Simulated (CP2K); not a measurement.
# PM6 run of NO (SMILES [N]=O)

What is the vertical ionisation energy of NO at PM6? 

Program for the calculation: CP2K 2026.2.

7 further runs of the same task are left out: 6 that didn't finish, 1 set aside as unsound or not needed.

**What was measured.**

NIST CCCBDB quotes, for the gas: dipole moment 0.15 D.

The results are compared with them further down.

### 1 The system as given

The species is NO (2 atoms), meant as a doublet with charge 0. SMILES: `[N]=O`. The shape is that of a PBE0-D4/def2-TZVP optimisation.

Bond lengths: N1–O2 1.140 Å.

### 2 The energy at PM6

molecule.xyz

```xyz
2

N     -0.483620     0.177030    -0.243990
O      0.483620    -0.177030     0.243990
```

mol.inp

```
&FORCE_EVAL
  METHOD QS
  &DFT
    MULTIPLICITY 2
    SPIN_POLARIZED T
    &QS
      METHOD PM6
      EPS_DEFAULT 1.0E-10
      &SE
        &COULOMB
          CUTOFF [angstrom] 50
          RC_RANGE [angstrom] 0
        &END COULOMB
        &EXCHANGE
          CUTOFF [angstrom] 50
          RC_RANGE [angstrom] 0
        &END EXCHANGE
      &END SE
    &END QS
    # isolated system
    &POISSON
      PERIODIC NONE
      POISSON_SOLVER ANALYTIC
    &END POISSON
    # SCF settings
    &SCF
      SCF_GUESS ATOMIC
      EPS_SCF 1.0E-07
      MAX_SCF 150
      ADDED_MOS 8
      &DIAGONALIZATION
        ALGORITHM STANDARD
      &END DIAGONALIZATION
      &MIXING
        METHOD DIRECT_P_MIXING
        ALPHA 0.4
      &END MIXING
    &END SCF
    # extra output
    &PRINT
      &MOMENTS
        PERIODIC F
        REFERENCE COM
        MAX_MOMENT 1
      &END MOMENTS
      &MO ON
        ENERGIES T
        OCCUPATION_NUMBERS T
        NDIGITS 6
        &EACH
          QS_SCF 0
        &END EACH
        ADD_LAST NUMERIC
      &END MO
      &HIRSHFELD OFF
      &END HIRSHFELD
    &END PRINT
  &END DFT
  # atoms, cell and kinds
  &SUBSYS
    &CELL
      ABC 9 8.4 8.5
      PERIODIC NONE
    &END CELL
    &TOPOLOGY
      COORD_FILE_NAME molecule.xyz
      COORD_FILE_FORMAT XYZ
      &CENTER_COORDINATES
      &END CENTER_COORDINATES
    &END TOPOLOGY
  &END SUBSYS
&END FORCE_EVAL
&GLOBAL
  PROJECT mol
  RUN_TYPE ENERGY
  PRINT_LEVEL MEDIUM
&END GLOBAL
```

The run is started by

```bash
OMP_NUM_THREADS=1 cp2k.psmp -i mol.inp -o mol.out
```

Log:

```text
CP2K| version string:                                       CP2K version 2026.2
[...]
 GLOBAL| Method name                                                        CP2K
[...]
 GLOBAL| Run type                                                         ENERGY
[...]
 *** WARNING in qs_environment.F:2191 :: More ADDED_MOs requested for beta ***
 *** spin than available.                                                  ***
 *** WARNING in qs_environment.F:2210 :: More added MOs requested than     ***
 *** available. The full set of unoccupied MOs will be used. Use           ***
 *** 'ADDED_MOS -1' to always use all available MOs and to get rid of this ***
[...]
                             - Atoms:                                          2
[...]
                             - Spherical basis functions:                      8
[...]
 Number of electrons:                                                          6
[...]
     1 P_Mix/Diag. 0.40E+00    0.0     0.39251990       -15.0996415562 -1.51E+01
[...]
    19 DIIS/Diag.  0.77E-07    0.0     0.00000005       -17.2118055921 -6.39E-14
  *** SCF run converged in    19 steps ***
  Core-core repulsion energy [eV]:                            275.24497623904216
  Core Hamiltonian energy [eV]:                              -758.34398910981918
  Two-electron integral energy [eV]:                           29.48392808164999
  Electronic energy [eV]:                                    -743.60202506899407
  Total energy [eV]:                                         -468.35704882995196
  Atomic reference energy [eV]:                               469.56152837057954
  Heat of formation [kcal/mol]:                                27.77596025987025
[...]
 SE_DIPOLE| Moment [Debye]         -0.68273406       0.24991607      -0.34444457
 SE_DIPOLE| Derivative [a.u.]       0.00000000       0.00000000       0.00000000
 ENERGY| Total FORCE_EVAL ( QS ) energy [hartree]            -17.211805592059452
[...]
```

It took 0.3 s on 1 thread of Arm Neoverse V1, shared host.

### 3 The singlet cation at the same level

molecule.xyz is that of step 2.

run.inp

```
&GLOBAL
 PROJECT run
 RUN_TYPE ENERGY
 PRINT_LEVEL MEDIUM
&END GLOBAL

&FORCE_EVAL
 METHOD QUICKSTEP
 &DFT
  CHARGE 1
  &QS
   METHOD PM6
   EPS_DEFAULT 1.0E-10
   &SE
    &COULOMB
     CUTOFF [angstrom] 50
     RC_RANGE [angstrom] 0
    &END COULOMB
    &EXCHANGE
     CUTOFF [angstrom] 50
     RC_RANGE [angstrom] 0
    &END EXCHANGE
   &END SE
  &END QS
  # no periodic images
  &POISSON
   PERIODIC NONE
   POISSON_SOLVER ANALYTIC
  &END POISSON
  # SCF settings
  &SCF
   SCF_GUESS ATOMIC
   EPS_SCF 1.0E-07
   MAX_SCF 150
   ADDED_MOS 8
   &DIAGONALIZATION
    ALGORITHM STANDARD
   &END DIAGONALIZATION
   &MIXING
    METHOD DIRECT_P_MIXING
    ALPHA 0.4
   &END MIXING
  &END SCF
  # extra output
  &PRINT
   &MOMENTS
    PERIODIC F
    REFERENCE COM
    MAX_MOMENT 1
   &END MOMENTS
   &MO ON
    ENERGIES T
    OCCUPATION_NUMBERS T
    NDIGITS 6
    &EACH
     QS_SCF 0
    &END EACH
    ADD_LAST NUMERIC
   &END MO
   &HIRSHFELD OFF
   &END HIRSHFELD
  &END PRINT
 &END DFT
 &SUBSYS
  &CELL
   ABC 9 8.4 8.5
   PERIODIC NONE
  &END CELL
  &TOPOLOGY
   COORD_FILE_NAME molecule.xyz
   COORD_FILE_FORMAT XYZ
   &CENTER_COORDINATES
   &END CENTER_COORDINATES
  &END TOPOLOGY
 &END SUBSYS
&END FORCE_EVAL
```

The run is started by

```bash
OMP_NUM_THREADS=1 cp2k.psmp -i run.inp > run.out 2>&1
```

Log:

```text
CP2K| version string:                                       CP2K version 2026.2
[...]
 GLOBAL| Method name                                                        CP2K
[...]
 GLOBAL| Run type                                                         ENERGY
[...]
 *** WARNING in qs_environment.F:2210 :: More added MOs requested than     ***
 *** available. The full set of unoccupied MOs will be used. Use           ***
 *** 'ADDED_MOS -1' to always use all available MOs and to get rid of this ***
[...]
                             - Atoms:                                          2
[...]
                             - Spherical basis functions:                      8
[...]
 Number of electrons:                                                         10
[...]
     1 P_Mix/Diag. 0.40E+00    0.0     0.80208827       -14.4530030105 -1.45E+01
[...]
    14 DIIS/Diag.  0.30E-07    0.0     0.00000002       -16.8524792146 -3.91E-14
  *** SCF run converged in    14 steps ***
  Core-core repulsion energy [eV]:                            275.24497623904216
  Core Hamiltonian energy [eV]:                              -702.46379495011433
  Two-electron integral energy [eV]:                          -62.72092426436445
  Electronic energy [eV]:                                    -733.82425708229653
  Total energy [eV]:                                         -458.57928084325442
  Atomic reference energy [eV]:                               469.56152837057954
  Heat of formation [kcal/mol]:                               253.25666447111408
[...]
 SE_DIPOLE| Moment [Debye]         -0.46899494       0.17167647      -0.23661155
 SE_DIPOLE| Derivative [a.u.]       0.00000000       0.00000000       0.00000000
 ENERGY| Total FORCE_EVAL ( QS ) energy [hartree]            -16.852479214605051
[...]
```

Wall time 0.28 s (1 thread of Arm Neoverse V1, shared host).

### 4 Summary of results

At PM6:

| quantity | value |
| --- | --- |
| doublet NO: total energy | -17.21181 Eh |
| doublet NO: dipole moment | 0.80 D |
| doublet NO: HOMO energy (highest over α and β) | -9.84 eV |
| doublet NO: LUMO energy (lowest over α and β) | -1.19 eV |
| doublet NO: heat of formation | 27.8 kcal/mol |
| singlet cation: total energy | -16.85248 Eh |
| singlet cation: HOMO energy | -22.52 eV |
| singlet cation: LUMO energy | -9.71 eV |
| singlet cation: HOMO–LUMO gap | 12.81 eV |
| singlet cation: heat of formation | 253.3 kcal/mol |
| vertical ionisation energy (to the singlet cation) | 9.778 eV |

What this shows: Removing an electron at fixed nuclei costs 9.78 eV (943 kJ/mol). The measured dipole moment is 0.15 D (NIST CCCBDB); the computed value is 0.65 D (436 %) too high.
